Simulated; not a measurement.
Question: SnO$_{2}$ (rutile, P4_2/mnm) is relaxed with DFT-PBE with PAW potentials. What lattice parameters of the conventional cell result?

Answer: a = 4.827 Å, c = 3.238 Å.

Question: Give the free coordinates with the occupied sites.

Answer: In one choice of origin and axes:

```json
[
 {"atom": "Sn", "site": "2a", "symmetry": "m.mm", "x": "0.0000", "y": "0.0000", "z": "0.0000"},
 {"atom": "O", "site": "4f", "symmetry": "m.2m", "x": "0.3066", "y": "0.3066", "z": "0.0000"}
]
```

Question: Is it a metal or does it have a gap at this level?

Answer: A gap of 0.68 eV, direct.

Measured, for comparison: a (Å) 4.737 [room temperature; as given in Zenji Hiroi, Progress in Solid State Chemistry (2015), arXiv:1503.02262] against 4.827; c (Å) 3.186 [room temperature; as given in Zenji Hiroi, Progress in Solid State Chemistry (2015), arXiv:1503.02262] against 3.238. The calculation is for a static lattice.

The cell was relaxed with PBE under the symmetry of its start; phonons on a q-mesh show no instability. Scalar-relativistic: spin–orbit coupling is off unless named, which matters more the heavier the elements.

Potentials: the later of the program's two PAW sets.
